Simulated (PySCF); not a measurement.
# OF2 (oxygen difluoride): HF/cc-pVTZ

Aim: the vertical ionisation energy of OF2 (oxygen difluoride) at HF/cc-pVTZ, from 2 runs. Input form: a Python script.

The results are computed with PySCF 2.14.0.

**Measured values to compare with.**

NIST CCCBDB quotes, for the gas: dipole moment 0.3 D.

How close the calculation comes is told below.

**1. The system as given**

OF2 has 3 atoms, charge 0, and is taken as a singlet. As SMILES, `FOF`. Geometry: relaxed at PBE0-D4/def2-TZVP.

Bond lengths: F1–O2 1.381 Å, O2–F3 1.381 Å. Angles: F1–O2–F3 103.9°.

**2. A single-point energy at HF/cc-pVTZ**

Input file start.xyz:

```xyz
3

F      0.953290    -0.339960     0.488270
O      0.000520     0.563910     0.062040
F     -0.953810    -0.223960    -0.550310
```

Input file run.py:

```python
from pyscf import gto

mol = gto.Mole()
mol.atom = 'start.xyz'
mol.verbose = 3
mol.basis = 'cc-pvtz'
mol.charge = 0
mol.max_memory = 1860
mol.build()

mf = mol.RHF()
mf.conv_tol = 1e-10
mf.kernel()
if not mf.converged:
    mf = mf.newton().run(mf.mo_coeff, mf.mo_occ)

e_final = mf.e_tot
print('Final energy', e_final)
```

On the command line:

```
OMP_NUM_THREADS=1 python run.py
```

The program printed:

```text
converged SCF energy = -273.562230443232
Final energy -273.56223044323235
```

It took 1.3 s on 1 thread of Arm Neoverse V2, shared host; peak memory 0.18 GiB.

**3. The doublet cation at the same level**

Input file input.py:

```python
from pyscf import gto, scf

mol = gto.Mole()
mol.atom = '''
F        0.953290      -0.339960       0.488270
O        0.000520       0.563910       0.062040
F       -0.953810      -0.223960      -0.550310
'''
mol.max_memory = 1860
mol.spin = 1
mol.basis = 'cc-pvtz'
mol.charge = 1
mol.verbose = 4
mol.build()

mf = scf.UHF(mol)
mf.conv_tol = 1e-10
mf.kernel()
if not mf.converged:
    mf = mf.newton().run(mf.mo_coeff, mf.mo_occ)

e_tot = mf.e_tot
print('E = %.10f Eh' % e_tot)
```

On the command line:

```
OMP_NUM_THREADS=1 python input.py
```

The program printed:

```text
PySCF version 2.14.0

[INPUT] num. atoms = 3
[INPUT] num. electrons = 25
[INPUT] charge = 1
[INPUT] spin (= nelec alpha-beta = 2S) = 1
[INPUT] symmetry False subgroup None
[INPUT] Mole.unit = angstrom
[INPUT] Symbol           X                Y                Z      unit          X                Y                Z       unit  Magmom
[INPUT]  1 F      0.953290000000  -0.339960000000   0.488270000000 AA    1.801457017287  -0.642431293307   0.922696574841 Bohr   0.0
[INPUT]  2 O      0.000520000000   0.563910000000   0.062040000000 AA    0.000982657585   1.065635458903   0.117238608768 Bohr   0.0
[INPUT]  3 F     -0.953810000000  -0.223960000000  -0.550310000000 AA   -1.802439674871  -0.423223062858  -1.039935183609 Bohr   0.0

nuclear repulsion = 74.8993263643991
number of shells = 27
number of NR pGTOs = 126
number of NR cGTOs = 90
basis = cc-pvtz
ecp = {}

[... 105 lines left out ...]
converged SCF energy = -273.102804011997  <S^2> = 1.1016433  2S+1 = 2.3252039
E = -273.1028040120 Eh
```

It took 2.4 s on 1 thread of Arm Neoverse V2, shared host; peak memory 0.17 GiB.

**4. Outcome**

At HF/cc-pVTZ:

```
                                          quantity          value
                         singlet OF2: total energy  -273.56223 Eh
                        singlet OF2: dipole moment         0.38 D
                          singlet OF2: HOMO energy      -15.55 eV
                          singlet OF2: LUMO energy        4.17 eV
                        singlet OF2: HOMO–LUMO gap       19.71 eV
                      doublet cation: total energy  -273.10280 Eh
doublet cation: HOMO energy (highest over α and β)      -28.40 eV
 doublet cation: LUMO energy (lowest over α and β)       -9.30 eV
                              doublet cation: ⟨S²⟩          1.102
vertical ionisation energy (to the doublet cation)      12.502 eV
```

In words: The vertical ionisation energy comes to 12.50 eV (288 kcal/mol). The negative HOMO energy of the first species, 15.55 eV, lies 3.04 eV above that difference. At HF/cc-pVTZ: The measured dipole moment is 0.30 D (NIST CCCBDB); the computed value is 0.08 D (27 %) too high. ⟨S²⟩ (doublet cation) is 1.10 where a pure doublet has 0.75: the reference is spin-contaminated. Mulliken charges (doublet cation) run from +0.18 on F1 to +0.64 on O2; they depend strongly on the basis.
